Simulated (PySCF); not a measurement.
H2O, triplet, at the geometry of the source list (a higher spin typed on purpose: for a closed-shell molecule this is an excited state); PySCF with DF-R2SCAN/6-31G.

PySCF was given this input:
```python
from pyscf import gto, scf, dft

mol = gto.M(
    atom='''
O     0.00700000    0.37900000   -0.00000000
H    -0.77590000   -0.17530000   -0.00000000
H     0.76890000   -0.20370000    0.00000000
''',
    basis='6-31g',
    spin=2,
    verbose=4,
)

mf = dft.UKS(mol)
mf.xc = 'r2scan'
mf = mf.density_fit(auxbasis='def2-universal-jkfit')
mf.kernel()
```

What the program printed (banner, timings and long lists left out):

```
PySCF version 2.14.0

[INPUT] verbose = 4
[INPUT] num. atoms = 3
[INPUT] num. electrons = 10
[INPUT] charge = 0
[INPUT] spin (= nelec alpha-beta = 2S) = 2
[INPUT] symmetry False subgroup None
[INPUT] Mole.unit = angstrom
[INPUT] Symbol           X                Y                Z      unit          X                Y                Z       unit  Magmom
[INPUT]  1 O      0.007000000000   0.379000000000   0.000000000000 AA    0.013228082872   0.716206201210   0.000000000000 Bohr   0.0
[INPUT]  2 H     -0.775900000000  -0.175300000000   0.000000000000 AA   -1.466238500050  -0.331268989636   0.000000000000 Bohr   0.0
[INPUT]  3 H      0.768900000000  -0.203700000000   0.000000000000 AA    1.453010417178  -0.384937211574   0.000000000000 Bohr   0.0

nuclear repulsion = 9.16927409405408
number of shells = 9
number of NR pGTOs = 30
number of NR cGTOs = 13
basis = 6-31g
ecp = {}

******** <class 'pyscf.df.df_jk.DFUKS'> ********
method = DFUKS
initial guess = minao
damping factor = 0
level_shift factor = 0
DIIS = <class 'pyscf.scf.diis.CDIIS'>
diis_start_cycle = 1
diis_space = 8
diis_damp = 0
SCF conv_tol = 1e-09
SCF conv_tol_grad = None
SCF max_cycles = 50
direct_scf = False
number electrons alpha = 6  beta = 4
XC library pyscf.dft.libxc version 7.1.2
    S. Lehtola, C. Steigemann, M. J. T. Oliveira, and M. A. L. Marques,  SoftwareX 7, 1–5 (2018)
XC functionals = r2scan
    J. W. Furness, A. D. Kaplan, J. Ning, J. P. Perdew, and J. Sun,  J. Phys. Chem. Lett. 11, 8208–8215 (2020)
    J. W. Furness, A. D. Kaplan, J. Ning, J. P. Perdew, and J. Sun,  J. Phys. Chem. Lett. 11, 9248–9248 (2020)
    J. W. Furness, A. D. Kaplan, J. Ning, J. P. Perdew, and J. Sun,  J. Phys. Chem. Lett. 11, 8208–8215 (2020)
    J. W. Furness, A. D. Kaplan, J. Ning, J. P. Perdew, and J. Sun,  J. Phys. Chem. Lett. 11, 9248–9248 (2020)
radial grids:
    Treutler-Ahlrichs [JCP 102, 346 (1995); DOI:10.1063/1.469408] (M4) radial grids

becke partition: Becke, JCP 88, 2547 (1988); DOI:10.1063/1.454033
pruning grids: <function nwchem_prune>
grids dens level: 3
symmetrized grids: False
atomic radii adjust function: <function treutler_atomic_radii_adjust>
small_rho_cutoff = 0
Set gradient conv threshold to 3.16228e-05
tot grids = 33704
init E= -76.3131244917308

cycle= 1 E= -76.0621482617441  delta_E= 0.251  |g|=  0.1  |ddm|= 2.87

cycle= 2 E= -76.0639962275411  delta_E= -0.00185  |g|= 0.0929  |ddm|= 0.224

cycle= 3 E= -76.0673323994617  delta_E= -0.00334  |g|= 0.0149  |ddm|= 0.11

cycle= 4 E= -76.0674290452333  delta_E= -9.66e-05  |g|= 0.00112  |ddm|= 0.0179

cycle= 5 E= -76.0674303388036  delta_E= -1.29e-06  |g|= 0.000231  |ddm|= 0.00214

cycle= 6 E= -76.0674303976091  delta_E= -5.88e-08  |g|= 1.64e-05  |ddm|= 0.000508

cycle= 7 E= -76.0674303979021  delta_E= -2.93e-10  |g|= 3.15e-06  |ddm|= 5.15e-05

Extra cycle  E= -76.0674303979037  delta_E= -1.62e-12  |g|= 2.84e-06  |ddm|= 4.75e-05
converged SCF energy = -76.0674303979037  <S^2> = 2.0017997  2S+1 = 3.0011996
```
